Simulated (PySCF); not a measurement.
# Cyclopropylacetylene (C5H6): electronic excitations at several levels of theory

Aim: compute the electronic excitations of Cyclopropylacetylene (C5H6) (`C#CC1CC1`) at several levels, and see how far they spread and what each costs.

Programs: PySCF 2.14.0, with density-fitted response routines of our own. Each step states its level of theory. These are calculated values for one molecule in the gas phase, unless marked as measured. Atoms count from 0, in the outputs and in this text.

**What was measured.**

NIST CCCBDB Release 22 (SRD 101), experimental dipoles reports, for the gas: dipole moment 0.892 D.

The runs below are set against these values where they give the same quantity.

## 1. The starting structure

11 atoms, charge 0, multiplicity 1; geometry from: MMFF94s. The atoms were then displaced at random by about 0.03 Å, so the start is not that level's minimum.

Bonds of the start (Å): C0–C1 1.28, C1–C2 1.47, C2–C3 1.39, C3–C4 1.47, C4–C2 1.47, C0–H5 1.00, C2–H6 1.10, C3–H7 1.07, C3–H8 1.20, C4–H9 1.12, C4–H10 1.04.

## 2. Optimising the geometry at PBE0-D3(BJ)/def2-SVP

The job: settings as JSON, then the geometry in Å.

```
{"job": {"xc": "PBE0", "basis": "def2-SVP", "d3": "d3bj", "grid": 1, "shake": 0.03, "kind": "geom"}, "charge": 0, "multiplicity": 1}
C      2.554510    -0.224730     0.215530
C      1.307650    -0.089180     0.461320
C     -0.130500     0.003950     0.761150
C     -0.961260    -0.684770    -0.114110
C     -0.980150     0.786660    -0.151360
H      3.518220    -0.197890    -0.040150
H     -0.274270     0.030240     1.848520
H     -0.647770    -1.214500    -0.984920
H     -1.932200    -1.129160     0.422680
H     -1.784980     1.362740     0.367550
H     -0.571190     1.271160    -0.970380
```

Started as:

```sh
$ OMP_NUM_THREADS=1 python probes_run.py task.json out
```

One launch serves the whole session: the jobs run in the order shown.

Standard output:

```text
step   0  E = -193.62991983  max force = 0.187253
step   1  E = -193.66195086  max force = 0.046508
step   2  E = -193.66604355  max force = 0.012872
step   3  E = -193.66698964  max force = 0.004814
step   4  E = -193.66722167  max force = 0.001317
step   5  E = -193.66726833  max force = 0.001071
step   6  E = -193.66728181  max force = 0.000667
step   7  E = -193.66728443  max force = 0.000287
optimisation converged
```

Wall time 39 s (1 thread of Arm Neoverse N1, shared host); peak memory 0.39 GiB.

The steps of the relaxation:

```
step  energy from step 0 (eV)  largest force component (eV/Å)
   0                   0.0000                          9.6289
   1                  -0.8716                          2.3915
   2                  -0.9830                          0.6619
   3                  -1.0087                          0.2475
   4                  -1.0150                          0.0677
   5                  -1.0163                          0.0551
   6                  -1.0167                          0.0343
   7                  -1.0167                          0.0148
```

Close pairs (by a distance rule), those that changed most:

```csv
bond,before (Å),after (Å),change (Å)
C2–C3,1.389,1.512,+0.123
C3–H8,1.195,1.093,-0.102
C0–H5,0.997,1.074,+0.077
C0–C1,1.278,1.212,-0.066
C4–H10,1.036,1.092,+0.057
C2–C4,1.472,1.512,+0.039
C1–C2,1.472,1.438,-0.034
C3–H7,1.066,1.092,+0.026
```

The final coordinates are the input of the step that follows.

```csv
at the end point,value
point group (found at 0.08 Å tolerance),Cs
"rotational constants (GHz, main isotopes)","15.960, 3.331, 3.164"
dipole moment (D),0.91
```

## 3. TDDFT and polarisability: PBE0/aug-cc-pVDZ

The job: settings as JSON, then the geometry in Å.

```
{"job": {"kind": "uv", "xc": "PBE0", "basis": "aug-cc-pVDZ"}, "charge": 0, "multiplicity": 1}
C      2.526687    -0.077241     0.161464
C      1.348224    -0.044135     0.443865
C     -0.051156    -0.004930     0.772373
C     -1.057316    -0.724661    -0.097619
C     -1.015940     0.766174    -0.099028
H      3.571891    -0.107005    -0.083584
H     -0.261910     0.001836     1.847250
H     -0.667528    -1.251822    -0.971379
H     -1.883454    -1.228699     0.409694
H     -1.813548     1.315854     0.406836
H     -0.597889     1.269148    -0.974042
```

With the program's defaults for keys left out, this is: TDDFT PBE0/aug-cc-pVDZ, vertical, gas phase, core orbitals frozen in the response.

Standard output:

```text
coarse grid: 9152 points
cycle   1  E = -193.7788728710  dE =  6.868e-01  |g| = 3.267e-01  |ddm| = 1.456e+01
cycle   2  E = -193.7845285012  dE = -5.656e-03  |g| = 3.025e-01  |ddm| = 2.270e+00
cycle   3  E = -193.8104788582  dE = -2.595e-02  |g| = 2.796e-02  |ddm| = 1.034e+00
cycle   4  E = -193.8106002884  dE = -1.214e-04  |g| = 1.661e-02  |ddm| = 1.094e-01
cycle   5  E = -193.8106628435  dE = -6.256e-05  |g| = 7.031e-03  |ddm| = 6.355e-02
cycle   6  E = -193.8106742031  dE = -1.136e-05  |g| = 2.763e-03  |ddm| = 1.807e-02
cycle   7  E = -193.8106761375  dE = -1.934e-06  |g| = 2.638e-04  |ddm| = 6.111e-03
final grid: 88272 points
cycle   8  E = -193.8188841799  dE = -2.606e-05  |g| = 6.343e-03  |ddm| = 2.084e-01
cycle   9  E = -193.8188796052  dE =  4.575e-06  |g| = 7.690e-03  |ddm| = 4.579e-02
cycle  10  E = -193.8188946150  dE = -1.501e-05  |g| = 1.927e-03  |ddm| = 1.868e-02
cycle  11  E = -193.8188955596  dE = -9.446e-07  |g| = 2.930e-04  |ddm| = 5.070e-03
cycle  12  E = -193.8188955794  dE = -1.980e-08  |g| = 9.861e-05  |ddm| = 9.406e-04
cycle  13  E = -193.8188955820  dE = -2.669e-09  |g| = 1.618e-05  |ddm| = 3.377e-04
cycle  14  E = -193.8188955821  dE = -6.503e-11  |g| = 4.952e-06  |ddm| = 7.118e-05
converged SCF energy = -193.8188955821

Static polarisability (au): isotropic 58.939, principal 47.450 49.635 79.732

Singlet excitations
state   eV       nm        f      main configurations
  1   5.9485    208.4   0.00341   H->L 0.60, H->L+6 0.15, H->L+5 0.14
  2   6.4091    193.5   0.03165   H->L+1 0.52, H->L 0.27, H->L+5 0.12
  3   6.4158    193.2   0.00806   H->L+4 0.34, H-1->L 0.33, H->L+3 0.10
  4   6.6343    186.9   0.00073   H-1->L+4 0.60, H-1->L+3 0.15, H->L+1 0.14
  5   6.7838    182.8   0.00311   H->L+2 0.31, H->L+5 0.22, H->L+1 0.20
  6   6.8056    182.2   0.00013   H->L+2 0.66, H->L+5 0.11
  7   6.8180    181.8   0.06311   H-1->L 0.48, H-1->L+1 0.26
  8   6.9232    179.1   0.00279   H->L+3 0.77, H->L+4 0.16
  9   7.1021    174.6   0.06852   H-1->L+1 0.64, H->L+4 0.11, H-1->L 0.11
 10   7.2800    170.3   0.00251   H-1->L+2 0.94

Triplet excitations (Tamm-Dancoff, eV): 5.0993 5.4943 5.5951 6.2038
```

Run time: 28 s. Hardware: 1 thread of Arm Neoverse N1, shared host; peak memory 0.69 GiB.

The orbitals next to the gap, with their largest atomic shares:

| orbital | eV | atoms |
| --- | --- | --- |
| HOMO−3 | -9.77 | C2 30 %, C1 20 %, C4 15 % |
| HOMO−2 | -9.35 | C3 30 %, C4 30 %, C2 12 % |
| HOMO−1 | -7.63 | C0 39 %, C1 35 %, C2 7 % |
| HOMO | -7.17 | C0 36 %, C1 29 %, C2 13 % |
| LUMO | -0.01 | H6 21 %, H9 20 %, H8 20 % |
| LUMO+1 | 0.35 | H5 40 %, H7 10 %, H10 10 % |
| LUMO+2 | 0.51 | H5 19 %, H6 14 %, C3 12 % |

With each of the 10 states as a Gaussian band of 0.4 eV half-width at 1/e, the curve within the window shown has maxima at 180 nm (ε 5,300) L/(mol cm). Beyond the last state computed it falls off for lack of states. The curve at chosen wavelengths:

```csv
nm,ε (L/mol/cm)
164,802
167,1679
169,2438
172,3649
175,4650
178,5189
180,5256
183,4992
186,4454
188,4029
191,3378
194,2756
197,2179
199,1825
202,1351
205,960
208,659
210,505
213,334
216,217
218,162
221,104
224,65
227,40
229,29
232,17
```

Further results of this job:

| property | computed | measured |
| --- | --- | --- |
| dipole moment (D) | 1.01 | 0.89 |
| polarisability (Å³) | 8.73 | – |
| HOMO–LUMO gap (eV) | 7.16 | – |
| −ε(HOMO) (eV) | 7.17 | – |

Measured: gas; NIST CCCBDB Release 22 (SRD 101), experimental dipoles.

## 4. Ultraviolet spectrum: PBE0/def2-TZVPD

The job, as its differences from that of step 3:

```diff
@@ -1,2 +1,2 @@
-{"job": {"kind": "uv", "xc": "PBE0", "basis": "aug-cc-pVDZ"}, "charge": 0, "multiplicity": 1}
+{"job": {"kind": "uv", "xc": "PBE0", "basis": "def2-TZVPD"}, "charge": 0, "multiplicity": 1}
 C      2.526687    -0.077241     0.161464
```

With the program's defaults for keys left out, this is: TDDFT PBE0/def2-TZVPD, vertical, gas phase, core orbitals frozen in the response.

Standard output:

```text
coarse grid: 9152 points
cycle   1  E = -193.8429429548  dE =  6.581e-01  |g| = 3.705e-01  |ddm| = 4.737e+00
cycle   2  E = -193.8478420568  dE = -4.899e-03  |g| = 3.453e-01  |ddm| = 1.669e+00
cycle   3  E = -193.8792444513  dE = -3.140e-02  |g| = 3.154e-02  |ddm| = 8.330e-01
cycle   4  E = -193.8793796693  dE = -1.352e-04  |g| = 1.957e-02  |ddm| = 7.448e-02
cycle   5  E = -193.8794582637  dE = -7.859e-05  |g| = 8.505e-03  |ddm| = 2.658e-02
cycle   6  E = -193.8794747503  dE = -1.649e-05  |g| = 3.004e-03  |ddm| = 7.886e-03
cycle   7  E = -193.8794769462  dE = -2.196e-06  |g| = 3.444e-04  |ddm| = 3.730e-03
final grid: 88272 points
cycle   8  E = -193.8679943909  dE = -4.974e-05  |g| = 6.082e-03  |ddm| = 2.717e-01
cycle   9  E = -193.8679907748  dE =  3.616e-06  |g| = 7.123e-03  |ddm| = 2.477e-02
cycle  10  E = -193.8680029845  dE = -1.221e-05  |g| = 1.777e-03  |ddm| = 1.151e-02
cycle  11  E = -193.8680037248  dE = -7.403e-07  |g| = 4.791e-04  |ddm| = 1.552e-03
cycle  12  E = -193.8680037765  dE = -5.171e-08  |g| = 1.272e-04  |ddm| = 5.762e-04
cycle  13  E = -193.8680037806  dE = -4.120e-09  |g| = 2.068e-05  |ddm| = 2.341e-04
cycle  14  E = -193.8680037807  dE = -1.046e-10  |g| = 5.193e-06  |ddm| = 5.640e-05
converged SCF energy = -193.8680037807

Static polarisability (au): isotropic 58.880, principal 47.569 49.606 79.466

Singlet excitations
state   eV       nm        f      main configurations
  1   6.0314    205.6   0.00190   H->L 0.64, H->L+5 0.18, H->L+1 0.12
  2   6.4764    191.4   0.01163   H->L+2 0.37, H-1->L 0.32, H->L+4 0.13
  3   6.6577    186.2   0.01070   H-1->L+2 0.54, H-1->L+4 0.20, H->L 0.12
  4   6.7547    183.6   0.02701   H->L+1 0.57, H->L 0.14, H-1->L+2 0.13
  5   7.1324    173.8   0.07165   H-1->L 0.46, H-1->L+1 0.34
  6   7.1414    173.6   0.00822   H->L+3 0.58, H->L+5 0.21, H->L+1 0.18
  7   7.2563    170.9   0.00041   H->L+5 0.51, H->L+3 0.35
  8   7.3296    169.2   0.01301   H->L+4 0.59, H->L+2 0.34
  9   7.5243    164.8   0.08114   H-1->L+1 0.48, H-1->L+5 0.22, H->L+4 0.10
 10   7.7003    161.0   0.02202   H-1->L+3 0.82

Triplet excitations (Tamm-Dancoff, eV): 5.0995 5.5056 5.5926 6.3093
```

Run time: 45 s. Hardware: 1 thread of Arm Neoverse N1, shared host; peak memory 0.88 GiB.

In short: HOMO -7.19 eV, LUMO 0.35 eV; lowest singlet 6.03 eV.

## 5. TDDFT and polarisability: PBE0/6-31+G*

The job, as its differences from that of step 4:

```diff
@@ -1,2 +1,2 @@
-{"job": {"kind": "uv", "xc": "PBE0", "basis": "def2-TZVPD"}, "charge": 0, "multiplicity": 1}
+{"job": {"kind": "uv", "xc": "PBE0", "basis": "6-31+G*"}, "charge": 0, "multiplicity": 1}
 C      2.526687    -0.077241     0.161464
```

Method: TDDFT PBE0/6-31+G*, vertical, gas phase, core orbitals frozen in the response.

Standard output:

```text
coarse grid: 9152 points
cycle   1  E = -193.8108104624  dE =  6.805e-01  |g| = 3.427e-01  |ddm| = 9.164e+00
cycle   2  E = -193.8177658280  dE = -6.955e-03  |g| = 3.092e-01  |ddm| = 2.338e+00
cycle   3  E = -193.8448025178  dE = -2.704e-02  |g| = 2.793e-02  |ddm| = 9.884e-01
cycle   4  E = -193.8449278787  dE = -1.254e-04  |g| = 1.577e-02  |ddm| = 1.258e-01
cycle   5  E = -193.8449839120  dE = -5.603e-05  |g| = 6.688e-03  |ddm| = 4.588e-02
cycle   6  E = -193.8449939506  dE = -1.004e-05  |g| = 2.836e-03  |ddm| = 2.038e-02
cycle   7  E = -193.8449959893  dE = -2.039e-06  |g| = 2.131e-04  |ddm| = 8.478e-03
final grid: 88272 points
cycle   8  E = -193.8013568811  dE = -2.188e-05  |g| = 6.175e-03  |ddm| = 1.777e-01
cycle   9  E = -193.8013531823  dE =  3.699e-06  |g| = 7.362e-03  |ddm| = 3.448e-02
cycle  10  E = -193.8013669876  dE = -1.381e-05  |g| = 1.833e-03  |ddm| = 2.098e-02
cycle  11  E = -193.8013678428  dE = -8.551e-07  |g| = 2.974e-04  |ddm| = 3.912e-03
cycle  12  E = -193.8013678634  dE = -2.064e-08  |g| = 9.021e-05  |ddm| = 1.331e-03
cycle  13  E = -193.8013678656  dE = -2.193e-09  |g| = 1.414e-05  |ddm| = 3.302e-04
cycle  14  E = -193.8013678656  dE = -4.900e-11  |g| = 4.691e-06  |ddm| = 6.749e-05
converged SCF energy = -193.8013678656

Static polarisability (au): isotropic 54.134, principal 42.047 43.832 76.523

Singlet excitations
state   eV       nm        f      main configurations
  1   6.0165    206.1   0.00277   H->L 0.66, H->L+5 0.13, H->L+1 0.08
  2   6.4814    191.3   0.01225   H->L+2 0.34, H-1->L 0.33, H->L+4 0.14
  3   6.6414    186.7   0.02802   H->L+1 0.38, H->L 0.23, H-1->L+2 0.20
  4   6.7272    184.3   0.00860   H-1->L+2 0.43, H->L+1 0.29, H-1->L+4 0.19
  5   7.0574    175.7   0.07477   H-1->L 0.48, H-1->L+1 0.35
  6   7.0756    175.2   0.00016   H->L+3 0.49, H->L+5 0.24, H->L+1 0.18
  7   7.1123    174.3   0.01228   H->L+3 0.44, H->L+5 0.42
  8   7.2120    171.9   0.00294   H->L+4 0.63, H->L+2 0.33
  9   7.4262    167.0   0.11144   H-1->L+1 0.53, H-1->L+5 0.20, H-1->L 0.12
 10   7.5612    164.0   0.00174   H->L+6 0.85, H->L+5 0.10

Triplet excitations (Tamm-Dancoff, eV): 5.1072 5.5233 5.6229 6.3128
```

Wall time 15 s (1 thread of Arm Neoverse N1, shared host); peak memory 0.5 GiB.

Key values: HOMO -7.13 eV, LUMO 0.29 eV; lowest singlet 6.02 eV.

## 6. Comparing the runs: electronic excitations

Excitations and ground-state properties, with basis size and wall time:

```
             run  lowest singlet (eV)  brightest (eV)      f  gap (eV)  α (Å³)  μ (D)  functions  time
PBE0/aug-cc-pVDZ                 5.95            7.10  0.069      7.16    8.73   1.01        169  28 s
 PBE0/def2-TZVPD                 6.03            7.52  0.081      7.54    8.73   1.00        239  45 s
    PBE0/6-31+G*                 6.02            7.43  0.111      7.42    8.02   0.98        102  15 s
```

Measured dipole: 0.89 D (gas; NIST CCCBDB Release 22 (SRD 101), experimental dipoles).

## 7. What came out

| quantity | value |
| --- | --- |
| point group | Cs |
| rotational constants (main isotopes) | 15.96, 3.33, 3.16 GHz |
| lowest singlet (PBE0/aug-cc-pVDZ) | 5.95 eV (208 nm), f = 0.003 |
| brightest single state of those computed | state 9, 7.10 eV, f = 0.069 |
| lowest triplet | 5.10 eV |
| range of the lowest singlet | 5.95 to 6.03 eV |

Single values in the summary come from the first run of each kind that ended normally (PBE0/aug-cc-pVDZ), which need not be the best level. The start was shaken at random, so part of the energy gained undoes that. Relaxing lowered the energy by 1.017 eV in 7 steps; the close pair that moved most is C2–C3, from 1.389 to 1.512 Å. The lowest singlet, at 5.95 eV, is HOMO→LUMO 0.60, HOMO→LUMO+6 0.15 and is weak; of the 10 states computed, the strongest absorption comes from state 9 at 7.10 eV. The lowest triplet lies 0.85 eV below the lowest singlet (triplets in Tamm-Dancoff, singlets in full TDDFT). The dipole moment, 1.01 D, compares with 0.89 D measured (one conformer here). The lowest singlet runs from 5.95 eV (PBE0/aug-cc-pVDZ) to 6.03 eV (PBE0/def2-TZVPD), while the orbital gap spans 7.16 to 7.54 eV. The lowest state need not be the same one in every run. For the measured dipole, PBE0/6-31+G* misses least (0.09 D, 15 s) and PBE0/aug-cc-pVDZ most (0.12 D, 28 s). One molecule ranks no method: errors cancel, and vibration and temperature are missing from all runs.
